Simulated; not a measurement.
**Diamond-structure Si**

The numbers are results of PBE (PAW), not measurements.

Run with plane-wave cutoff 500 eV, 3×3×3 k mesh, gaussian smearing 0.02 eV, cell of 64 sites, scalar-relativistic PAW data made under PBE.

Cell: relaxed at this level.

| Property | Result |
|---|---|
| vacancy formation energy | 3.63 eV |
| vacancy formation energy before relaxation | 3.74 eV |

Measured, for comparison: vacancy formation energy 3.6 eV (no zero-point or thermal correction, monovacancy; as tabulated in Garrity and Choudhary (2023), arXiv:2112.11585). Computed (rounded) less measured: vacancy formation energy within the reference's last digit.

Note: the vacancy is neutral, without spin, and relaxed from the ideal cell, whose symmetry can bar a Jahn–Teller distortion; the defect's distortion and the cell size are not converged; energies are extrapolated to zero smearing, and mesh and cell size move such values by some tenths of an eV.

Computed values are for the static lattice.
